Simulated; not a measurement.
# BeBH (singlet): PBE0, B3LYP, BHLYP over a scan of the distance B1–Be2, cc-pVDZ, part 2 of 3

Gaussian basis; cc-pVDZ, all electrons in the functionals. Earlier steps stand in the parts before.

**9. PBE0, 3.847 Å**

File in.yaml:

```yaml
crystal:
  periodic: [false, false, false]
  atoms:
    - {symbol: B, position_ang: [0.000000, 0.000000, 3.012893]}
    - {symbol: Be, position_ang: [0.000000, 0.000000, -0.834107]}
    - {symbol: H, position_ang: [0.000000, 0.000000, -2.178786]}
basis:
  gaussian: {orbitals: cc-pVDZ}
magnetization: {spin_polarized: true, initial_magnetization: 0}
hamiltonian: {xc: {name: PBE0}}
output: {orbitals: {seedname: orbitals}}
```

Started as:

```sh
$ dft run in.yaml --threads 1 --pin off --events-out ev --progress --plain --max-ram 2393MiB
```

Standard output, shortened:

```text
Functional definition: PBE0
  name "PBE0"
  cite "Adamo & Barone, J. Chem. Phys. 110, 6158 (1999) doi:10.1063/1.478522"
  cite "Perdew, Burke & Ernzerhof, Phys. Rev. Lett. 77, 3865 (1996) doi:10.1103/PhysRevLett.77.3865"
  parent pbe
[...]
350 factors; their error is unknown
[...]
mean field -1084.19671839 eV, -39.8434945058 hartree, gradient 2.6e-6 eV, S^2 0.801942; 5 other end points of the search recorded, 0 dependent functions left out
reference -1084.19674767 eV, -39.8434955818 hartree; 5, 5 occupied and 28, 28 virtual orbitals, 350 factors
Total energy: -1084.19674767 eV, -39.8434955818 hartree
```

Wall time 2.4 s (1 thread of Intel Xeon at 2.60GHz, shared host).

From the report: ⟨S²⟩ of the determinant 0.802 (pure singlet: 0.00). The determinant of PBE0 (⟨S²⟩ 0.80) is far from a pure spin state, so its energy mixes those of several spin states; that is harmless only where they are near-degenerate.

From 2.042 Å: +220.0 kJ/mol.

Orbitals, density, ELF and potential are computed afterwards from the orbital file.

Frontier orbitals at PBE0/cc-pVDZ (alpha spin), with the share of their density that lies nearest to each atom:

```
orbital  energy (eV)                    lies on
 HOMO-1        -9.58          H3 75 %; Be2 23 %
   HOMO        -5.40  Be2 81 %; H3 11 %; B1 8 %
   LUMO        -2.18                    B1 96 %
```

ELF in a plane through or near 3 of the atoms.

Ten even steps from ' ' (0.00) to '@' (1.00):
```
                                                        
                          ....                          
                        ..====..              ..        
              --==::....::**##--    ........--==--..    
            ::++**==::..--##%%==..  ::--::::==**++--    
          ..**@@@@%%==::==%%@@++....==**++++##%%%%##::  
          --@@@@@@@@**::--@@@@##::::##%%####@@@@@@@@==  
          **@@@@@@@@##..  %%@@##::--@@@@##++@@@@@@@@##..
          %%@@@@@@@@==....==@@%%--==@@@@::..%%@@@@@@%%..
          %%@@@@@@@@==####::@@%%--++@@@@..++**@@@@@@%%::
          %%@@@@@@@@==##%%::@@%%--++@@@@::****@@@@@@%%::
          %%@@@@@@@@==..--==@@%%--==@@@@::  @@@@@@@@%%..
          **@@@@@@@@**....%%@@##::--@@@@##++@@@@@@@@##..
          --@@@@@@@@**::--@@@@##::::##%%####%%@@@@@@==  
          ..**@@@@%%==::==%%@@++....==**++++##%%%%##::  
            ::**##==::..--##%%==..  ::--::::==**++--    
              --==::....::**##--    ........--==--..    
                        ..====..              ..        
                          ....                          
                                                        
```
The map spans 11.2 Å across and 5.2 Å up, centred on the molecule. Atoms in the plane (x, y in Å): B1 (3.0, 0.0), Be2 (-0.8, 0.0), H3 (-2.2, 0.0).

log10 of the density (e/Å³) in the same plane.

Ten even steps from ' ' (-4.0) to '@' (1.1):
```
                ........::::::..................        
              ....::::::::::::::::::::::::::::::....    
            ..::::--------------::::::--------::::::..  
          ..::--------========----------======----::::..
          ..::--================----============----::..
        ..::--====++++++++++==========++++++++====--::..
      ....::==++++++++++++++++======++++******++++==--::
      ..::--==++************++++==++++**********++==--::
      ..::--++**########%%****++++++**####%%##**++==--::
      ..::--++**######@@@@****++++++**##%%@@##****==--::
      ..::--++**%%####@@@@****++++++**##%%@@##****==--::
      ..::--++**##########****++++++**########**++==--::
      ..::--==++************++++==++++**********++==--::
      ....::==++++**++++++++++======++++******++++==--::
        ..::--====++++++++++==========++++++++====--::..
          ..::--================------==========----::..
          ..::------==========----------======----::::..
            ..::::--------------::::::--------::::::..  
              ....::::::::::::::::::::::::::::::....    
                ........::::::..................        
```
The map spans 11.2 Å across and 5.2 Å up, centred on the molecule. Atoms in the plane (x, y in Å): B1 (3.0, 0.0), Be2 (-0.8, 0.0), H3 (-2.2, 0.0).

On the surface of density 0.002 e/bohr³ the electrostatic potential runs from -0.62 V near B1 to 1.53 V near Be2.

The spin density lies nearest to B1 51 % (beta excess); Be2 44 %.

**10. PBE0, 4.569 Å**

File in.yaml:

```yaml
crystal:
  periodic: [false, false, false]
  atoms:
    - {symbol: B, position_ang: [0.000000, 0.000000, 3.494226]}
    - {symbol: Be, position_ang: [0.000000, 0.000000, -1.074774]}
    - {symbol: H, position_ang: [0.000000, 0.000000, -2.419453]}
basis:
  gaussian: {orbitals: cc-pVDZ}
magnetization: {spin_polarized: true, initial_magnetization: 0}
hamiltonian: {xc: {name: PBE0}}
output: {orbitals: {seedname: orbitals}}
```

Same command.

Standard output, shortened:

```text
Functional definition: PBE0
  name "PBE0"
  cite "Adamo & Barone, J. Chem. Phys. 110, 6158 (1999) doi:10.1063/1.478522"
  cite "Perdew, Burke & Ernzerhof, Phys. Rev. Lett. 77, 3865 (1996) doi:10.1103/PhysRevLett.77.3865"
  parent pbe
[...]
350 factors; their error is unknown
[...]
mean field -1084.07567388 eV, -39.8390462022 hartree, gradient 1.0e-6 eV, S^2 0.962216; 10 other end points of the search recorded, 0 dependent functions left out
reference -1084.07570593 eV, -39.8390473798 hartree; 5, 5 occupied and 28, 28 virtual orbitals, 350 factors
Total energy: -1084.07570593 eV, -39.8390473798 hartree
```

Wall time 6 s (1 thread of Intel Xeon at 2.60GHz, shared host).

From the report: ⟨S²⟩ of the determinant 0.962 (pure singlet: 0.00). The determinant of PBE0 (⟨S²⟩ 0.96) is far from a pure spin state, so its energy mixes those of several spin states; that is harmless only where they are near-degenerate.

From 2.042 Å: +231.7 kJ/mol.

**11. PBE0, 5.507 Å**

File in.yaml:

```yaml
crystal:
  periodic: [false, false, false]
  atoms:
    - {symbol: B, position_ang: [0.000000, 0.000000, 4.119560]}
    - {symbol: Be, position_ang: [0.000000, 0.000000, -1.387440]}
    - {symbol: H, position_ang: [0.000000, 0.000000, -2.732119]}
basis:
  gaussian: {orbitals: cc-pVDZ}
magnetization: {spin_polarized: true, initial_magnetization: 0}
hamiltonian: {xc: {name: PBE0}}
output: {orbitals: {seedname: orbitals}}
```

Launched as before.

Standard output, shortened:

```text
Functional definition: PBE0
  name "PBE0"
  cite "Adamo & Barone, J. Chem. Phys. 110, 6158 (1999) doi:10.1063/1.478522"
  cite "Perdew, Burke & Ernzerhof, Phys. Rev. Lett. 77, 3865 (1996) doi:10.1103/PhysRevLett.77.3865"
  parent pbe
[...]
350 factors; their error is unknown
[...]
mean field -1084.05147842 eV, -39.8381570356 hartree, gradient 3.6e-6 eV, S^2 1.004137; 7 other end points of the search recorded, 0 dependent functions left out
reference -1084.05151145 eV, -39.8381582492 hartree; 5, 5 occupied and 28, 28 virtual orbitals, 350 factors
Total energy: -1084.05151145 eV, -39.8381582492 hartree
```

Run time: 3.3 s. Hardware: 1 thread of Intel Xeon at 2.60GHz, shared host.

From the report: ⟨S²⟩ of the determinant 1.004 (pure singlet: 0.00). The determinant of PBE0 (⟨S²⟩ 1.00) is far from a pure spin state, so its energy mixes those of several spin states; that is harmless only where they are near-degenerate.

From 2.042 Å: +234.0 kJ/mol.

**12. PBE0, 6.960 Å**

File in.yaml:

```yaml
crystal:
  periodic: [false, false, false]
  atoms:
    - {symbol: B, position_ang: [0.000000, 0.000000, 5.088226]}
    - {symbol: Be, position_ang: [0.000000, 0.000000, -1.871774]}
    - {symbol: H, position_ang: [0.000000, 0.000000, -3.216453]}
basis:
  gaussian: {orbitals: cc-pVDZ}
magnetization: {spin_polarized: true, initial_magnetization: 0}
hamiltonian: {xc: {name: PBE0}}
output: {forces: true, orbitals: {seedname: orbitals}}
```

Launched as before.

Standard output:

```text
Functional definition: PBE0
  name "PBE0"
  cite "Adamo & Barone, J. Chem. Phys. 110, 6158 (1999) doi:10.1063/1.478522"
  cite "Perdew, Burke & Ernzerhof, Phys. Rev. Lett. 77, 3865 (1996) doi:10.1103/PhysRevLett.77.3865"
  parent pbe
  parameter a = 0.25
  parameter kappa = 0.804
  parameter beta = 0.06672455060314922
  exchange = (1 - a)*pbe_x(kappa = kappa, mu = beta*pi^2/3) + a*exact_x
  correlation = pbe_c(beta = beta)
307 factors; integrals over basis functions are off by at most 9.0e-4 eV
mean field evaluation 1: about -1076.1789 eV, gradient 1.0e1 eV
mean field evaluation 2: about -982.5274 eV, gradient 5.2e1 eV
mean field evaluation 4: about -984.4827 eV, gradient 3.7e1 eV
mean field evaluation 8: about -1082.2840 eV, gradient 1.4e-1 eV
mean field evaluation 16: about -1082.3704 eV, gradient 9.6e-1 eV
mean field evaluation 32: about -1084.0423 eV, gradient 4.2e-2 eV
mean field evaluation 64: about -1082.5586 eV, gradient 8.5e-2 eV
mean field evaluation 96: about -1082.2134 eV, gradient 1.5e0 eV
mean field evaluation 128: about -1084.0443 eV, gradient 2.1e-2 eV
mean field -1084.04520597 eV, -39.8379265270 hartree, gradient 2.7e-10 eV, S^2 1.004110; 8 other end points of the search recorded, 0 dependent functions left out
the calculation of the forces begins
reference -1084.04524339 eV, -39.8379279023 hartree; 5, 5 occupied and 28, 28 virtual orbitals, 307 factors
Total energy: -1084.04524339 eV, -39.8379279023 hartree
Atom 0 at     0.000000     0.000000     5.088226 Å, force    -0.000000    -0.000000    -0.001475 eV/Å
Atom 1 at     0.000000     0.000000    -1.871774 Å, force     0.000000     0.000000     0.245455 eV/Å
Atom 2 at     0.000000     0.000000    -3.216453 Å, force    -0.000000    -0.000000    -0.243980 eV/Å
Dipole moment:    -0.000000     0.000000     0.026715 e Å
```

Run time: 4.5 s. Hardware: 1 thread of Intel Xeon at 2.60GHz, shared host.

From the report: ⟨S²⟩ of the determinant 1.004 (pure singlet: 0.00). The determinant of PBE0 (⟨S²⟩ 1.00) is far from a pure spin state, so its energy mixes those of several spin states; that is harmless only where they are near-degenerate.

From 2.042 Å: +234.6 kJ/mol.

**13. B3LYP, 1.659 Å**

File in.yaml:

```yaml
crystal:
  periodic: [false, false, false]
  atoms:
    - {symbol: B, position_ang: [0.000000, 0.000000, -1.554226]}
    - {symbol: Be, position_ang: [0.000000, 0.000000, 0.104774]}
    - {symbol: H, position_ang: [0.000000, 0.000000, 1.449453]}
basis:
  gaussian: {orbitals: cc-pVDZ}
magnetization: {spin_polarized: true, initial_magnetization: 0}
hamiltonian: {xc: {name: B3LYP}}
```

Launched as before.

Standard output, shortened:

```text
Functional definition: B3LYP
  name "B3LYP"
  cite "Stephens, Devlin, Chabalowski & Frisch, J. Phys. Chem. 98, 11623 (1994) doi:10.1021/j100096a001"
  cite "Becke, Phys. Rev. A 38, 3098 (1988) doi:10.1103/PhysRevA.38.3098"
  cite "Lee, Yang & Parr, Phys. Rev. B 37, 785 (1988) doi:10.1103/PhysRevB.37.785"
  cite "Vosko, Wilk & Nusair, Can. J. Phys. 58, 1200 (1980) doi:10.1139/p80-159"
[...]
350 factors; their error is unknown
[...]
mean field -1088.30091303 eV, -39.9943208769 hartree, gradient 9.2e-6 eV, S^2 0.940458; 12 other end points of the search recorded, 0 dependent functions left out
reference -1088.30111292 eV, -39.9943282228 hartree; 5, 5 occupied and 28, 28 virtual orbitals, 350 factors
Total energy: -1088.30111292 eV, -39.9943282228 hartree
```

It took 3.3 s on 1 thread of Intel Xeon at 2.60GHz, shared host.

From the report: ⟨S²⟩ of the determinant 0.940 (pure singlet: 0.00). The determinant of B3LYP (⟨S²⟩ 0.94) is far from a pure spin state, so its energy mixes those of several spin states; that is harmless only where they are near-degenerate.

**14. B3LYP, 1.866 Å**

File in.yaml:

```yaml
crystal:
  periodic: [false, false, false]
  atoms:
    - {symbol: B, position_ang: [0.000000, 0.000000, 1.692226]}
    - {symbol: Be, position_ang: [0.000000, 0.000000, -0.173774]}
    - {symbol: H, position_ang: [0.000000, 0.000000, -1.518453]}
basis:
  gaussian: {orbitals: cc-pVDZ}
magnetization: {spin_polarized: true, initial_magnetization: 0}
hamiltonian: {xc: {name: B3LYP}}
```

Same command.

Standard output, shortened:

```text
Functional definition: B3LYP
  name "B3LYP"
  cite "Stephens, Devlin, Chabalowski & Frisch, J. Phys. Chem. 98, 11623 (1994) doi:10.1021/j100096a001"
  cite "Becke, Phys. Rev. A 38, 3098 (1988) doi:10.1103/PhysRevA.38.3098"
  cite "Lee, Yang & Parr, Phys. Rev. B 37, 785 (1988) doi:10.1103/PhysRevB.37.785"
  cite "Vosko, Wilk & Nusair, Can. J. Phys. 58, 1200 (1980) doi:10.1139/p80-159"
[...]
350 factors; their error is unknown
[...]
mean field -1088.72420356 eV, -40.0098765170 hartree, gradient 2.3e-5 eV, S^2 0.821192; 9 other end points of the search recorded, 0 dependent functions left out
reference -1088.72440573 eV, -40.0098839466 hartree; 5, 5 occupied and 28, 28 virtual orbitals, 350 factors
Total energy: -1088.72440573 eV, -40.0098839466 hartree
```

Run time: 2.1 s. Hardware: 1 thread of Intel Xeon at 2.60GHz, shared host.

From the report: ⟨S²⟩ of the determinant 0.821 (pure singlet: 0.00). The determinant of B3LYP (⟨S²⟩ 0.82) is far from a pure spin state, so its energy mixes those of several spin states; that is harmless only where they are near-degenerate.

**15. B3LYP, 2.042 Å**

File in.yaml:

```yaml
crystal:
  periodic: [false, false, false]
  atoms:
    - {symbol: B, position_ang: [0.000000, 0.000000, 1.809825]}
    - {symbol: Be, position_ang: [0.000000, 0.000000, -0.232573]}
    - {symbol: H, position_ang: [0.000000, 0.000000, -1.577252]}
basis:
  gaussian: {orbitals: cc-pVDZ}
magnetization: {spin_polarized: true, initial_magnetization: 0}
hamiltonian: {xc: {name: B3LYP}}
```

Launched as before.

Standard output, shortened:

```text
Functional definition: B3LYP
  name "B3LYP"
  cite "Stephens, Devlin, Chabalowski & Frisch, J. Phys. Chem. 98, 11623 (1994) doi:10.1021/j100096a001"
  cite "Becke, Phys. Rev. A 38, 3098 (1988) doi:10.1103/PhysRevA.38.3098"
  cite "Lee, Yang & Parr, Phys. Rev. B 37, 785 (1988) doi:10.1103/PhysRevB.37.785"
  cite "Vosko, Wilk & Nusair, Can. J. Phys. 58, 1200 (1980) doi:10.1139/p80-159"
[...]
350 factors; their error is unknown
[...]
mean field -1088.69596610 eV, -40.0088388094 hartree, gradient 3.1e-5 eV, S^2 0.694073; 7 other end points of the search recorded, 0 dependent functions left out
reference -1088.69616998 eV, -40.0088463020 hartree; 5, 5 occupied and 28, 28 virtual orbitals, 350 factors
Total energy: -1088.69616998 eV, -40.0088463020 hartree
```

Wall time 1.4 s (1 thread of Intel Xeon at 2.60GHz, shared host).

From the report: ⟨S²⟩ of the determinant 0.694 (pure singlet: 0.00). The determinant of B3LYP (⟨S²⟩ 0.69) is far from a pure spin state, so its energy mixes those of several spin states; that is harmless only where they are near-degenerate.

**16. B3LYP, 2.263 Å**

File in.yaml:

```yaml
crystal:
  periodic: [false, false, false]
  atoms:
    - {symbol: B, position_ang: [0.000000, 0.000000, 1.956893]}
    - {symbol: Be, position_ang: [0.000000, 0.000000, -0.306107]}
    - {symbol: H, position_ang: [0.000000, 0.000000, -1.650786]}
basis:
  gaussian: {orbitals: cc-pVDZ}
magnetization: {spin_polarized: true, initial_magnetization: 0}
hamiltonian: {xc: {name: B3LYP}}
```

Launched as before.

Standard output, shortened:

```text
Functional definition: B3LYP
  name "B3LYP"
  cite "Stephens, Devlin, Chabalowski & Frisch, J. Phys. Chem. 98, 11623 (1994) doi:10.1021/j100096a001"
  cite "Becke, Phys. Rev. A 38, 3098 (1988) doi:10.1103/PhysRevA.38.3098"
  cite "Lee, Yang & Parr, Phys. Rev. B 37, 785 (1988) doi:10.1103/PhysRevB.37.785"
  cite "Vosko, Wilk & Nusair, Can. J. Phys. 58, 1200 (1980) doi:10.1139/p80-159"
[...]
350 factors; their error is unknown
[...]
mean field -1088.44440303 eV, -39.9995940371 hartree, gradient 1.1e-5 eV, S^2 0.520027; 5 other end points of the search recorded, 0 dependent functions left out
reference -1088.44461032 eV, -39.9996016550 hartree; 5, 5 occupied and 28, 28 virtual orbitals, 350 factors
Total energy: -1088.44461032 eV, -39.9996016550 hartree
```

Wall time 1.3 s (1 thread of Intel Xeon at 2.60GHz, shared host).

From the report: ⟨S²⟩ of the determinant 0.520 (pure singlet: 0.00). The determinant of B3LYP (⟨S²⟩ 0.52) is far from a pure spin state, so its energy mixes those of several spin states; that is harmless only where they are near-degenerate.

From 2.042 Å: +24.3 kJ/mol.

**17. B3LYP, 2.441 Å**

File in.yaml:

```yaml
crystal:
  periodic: [false, false, false]
  atoms:
    - {symbol: B, position_ang: [0.000000, 0.000000, 2.075560]}
    - {symbol: Be, position_ang: [0.000000, 0.000000, -0.365440]}
    - {symbol: H, position_ang: [0.000000, 0.000000, -1.710119]}
basis:
  gaussian: {orbitals: cc-pVDZ}
magnetization: {spin_polarized: true, initial_magnetization: 0}
hamiltonian: {xc: {name: B3LYP}}
```

Launched as before.

Standard output, shortened:

```text
Functional definition: B3LYP
  name "B3LYP"
  cite "Stephens, Devlin, Chabalowski & Frisch, J. Phys. Chem. 98, 11623 (1994) doi:10.1021/j100096a001"
  cite "Becke, Phys. Rev. A 38, 3098 (1988) doi:10.1103/PhysRevA.38.3098"
  cite "Lee, Yang & Parr, Phys. Rev. B 37, 785 (1988) doi:10.1103/PhysRevB.37.785"
  cite "Vosko, Wilk & Nusair, Can. J. Phys. 58, 1200 (1980) doi:10.1139/p80-159"
[...]
350 factors; their error is unknown
[...]
mean field -1088.17167883 eV, -39.9895716077 hartree, gradient 2.5e-5 eV, S^2 0.390644; 5 other end points of the search recorded, 0 dependent functions left out
reference -1088.17188840 eV, -39.9895793092 hartree; 5, 5 occupied and 28, 28 virtual orbitals, 350 factors
Total energy: -1088.17188840 eV, -39.9895793092 hartree
```

Run time: 1.3 s. Hardware: 1 thread of Intel Xeon at 2.60GHz, shared host.

From the report: ⟨S²⟩ of the determinant 0.391 (pure singlet: 0.00).

From 2.042 Å: +50.6 kJ/mol.

**18. B3LYP, 2.807 Å**

File in.yaml:

```yaml
crystal:
  periodic: [false, false, false]
  atoms:
    - {symbol: B, position_ang: [0.000000, 0.000000, 2.319560]}
    - {symbol: Be, position_ang: [0.000000, 0.000000, -0.487440]}
    - {symbol: H, position_ang: [0.000000, 0.000000, -1.832119]}
basis:
  gaussian: {orbitals: cc-pVDZ}
magnetization: {spin_polarized: true, initial_magnetization: 0}
hamiltonian: {xc: {name: B3LYP}}
```

The command is unchanged.

Standard output, shortened:

```text
Functional definition: B3LYP
  name "B3LYP"
  cite "Stephens, Devlin, Chabalowski & Frisch, J. Phys. Chem. 98, 11623 (1994) doi:10.1021/j100096a001"
  cite "Becke, Phys. Rev. A 38, 3098 (1988) doi:10.1103/PhysRevA.38.3098"
  cite "Lee, Yang & Parr, Phys. Rev. B 37, 785 (1988) doi:10.1103/PhysRevB.37.785"
  cite "Vosko, Wilk & Nusair, Can. J. Phys. 58, 1200 (1980) doi:10.1139/p80-159"
[...]
350 factors; their error is unknown
[...]
mean field -1087.57077382 eV, -39.9674887558 hartree, gradient 1.5e-5 eV, S^2 0.229302; 8 other end points of the search recorded, 0 dependent functions left out
reference -1087.57098664 eV, -39.9674965771 hartree; 5, 5 occupied and 28, 28 virtual orbitals, 350 factors
Total energy: -1087.57098664 eV, -39.9674965771 hartree
```

It took 1.8 s on 1 thread of Intel Xeon at 2.60GHz, shared host.

From the report: ⟨S²⟩ of the determinant 0.229 (pure singlet: 0.00).

From 2.042 Å: +108.6 kJ/mol.

**19. B3LYP, 3.329 Å**

File in.yaml:

```yaml
crystal:
  periodic: [false, false, false]
  atoms:
    - {symbol: B, position_ang: [0.000000, 0.000000, 2.667560]}
    - {symbol: Be, position_ang: [0.000000, 0.000000, -0.661440]}
    - {symbol: H, position_ang: [0.000000, 0.000000, -2.006119]}
basis:
  gaussian: {orbitals: cc-pVDZ}
magnetization: {spin_polarized: true, initial_magnetization: 0}
hamiltonian: {xc: {name: B3LYP}}
```

The command is unchanged.

Standard output, shortened:

```text
Functional definition: B3LYP
  name "B3LYP"
  cite "Stephens, Devlin, Chabalowski & Frisch, J. Phys. Chem. 98, 11623 (1994) doi:10.1021/j100096a001"
  cite "Becke, Phys. Rev. A 38, 3098 (1988) doi:10.1103/PhysRevA.38.3098"
  cite "Lee, Yang & Parr, Phys. Rev. B 37, 785 (1988) doi:10.1103/PhysRevB.37.785"
  cite "Vosko, Wilk & Nusair, Can. J. Phys. 58, 1200 (1980) doi:10.1139/p80-159"
[...]
350 factors; their error is unknown
[...]
mean field -1086.81569365 eV, -39.9397400715 hartree, gradient 7.0e-6 eV, S^2 0.388803; 9 other end points of the search recorded, 0 dependent functions left out
reference -1086.81591057 eV, -39.9397480430 hartree; 5, 5 occupied and 28, 28 virtual orbitals, 350 factors
Total energy: -1086.81591057 eV, -39.9397480430 hartree
```

Wall time 2.9 s (1 thread of Intel Xeon at 2.60GHz, shared host).

From the report: ⟨S²⟩ of the determinant 0.389 (pure singlet: 0.00).

From 2.042 Å: +181.4 kJ/mol.

**20. B3LYP, 3.847 Å**

File in.yaml:

```yaml
crystal:
  periodic: [false, false, false]
  atoms:
    - {symbol: B, position_ang: [0.000000, 0.000000, 3.012893]}
    - {symbol: Be, position_ang: [0.000000, 0.000000, -0.834107]}
    - {symbol: H, position_ang: [0.000000, 0.000000, -2.178786]}
basis:
  gaussian: {orbitals: cc-pVDZ}
magnetization: {spin_polarized: true, initial_magnetization: 0}
hamiltonian: {xc: {name: B3LYP}}
```

Launched as before.

Standard output, shortened:

```text
Functional definition: B3LYP
  name "B3LYP"
  cite "Stephens, Devlin, Chabalowski & Frisch, J. Phys. Chem. 98, 11623 (1994) doi:10.1021/j100096a001"
  cite "Becke, Phys. Rev. A 38, 3098 (1988) doi:10.1103/PhysRevA.38.3098"
  cite "Lee, Yang & Parr, Phys. Rev. B 37, 785 (1988) doi:10.1103/PhysRevB.37.785"
  cite "Vosko, Wilk & Nusair, Can. J. Phys. 58, 1200 (1980) doi:10.1139/p80-159"
[...]
350 factors; their error is unknown
[...]
mean field -1086.50706750 eV, -39.9283982696 hartree, gradient 8.1e-7 eV, S^2 0.769739; 5 other end points of the search recorded, 0 dependent functions left out
reference -1086.50729394 eV, -39.9284065913 hartree; 5, 5 occupied and 28, 28 virtual orbitals, 350 factors
Total energy: -1086.50729394 eV, -39.9284065913 hartree
```

Wall time 2.4 s (1 thread of Intel Xeon at 2.60GHz, shared host).

From the report: ⟨S²⟩ of the determinant 0.770 (pure singlet: 0.00). The determinant of B3LYP (⟨S²⟩ 0.77) is far from a pure spin state, so its energy mixes those of several spin states; that is harmless only where they are near-degenerate.

From 2.042 Å: +211.2 kJ/mol.

(Continued in part 3 of 3.)
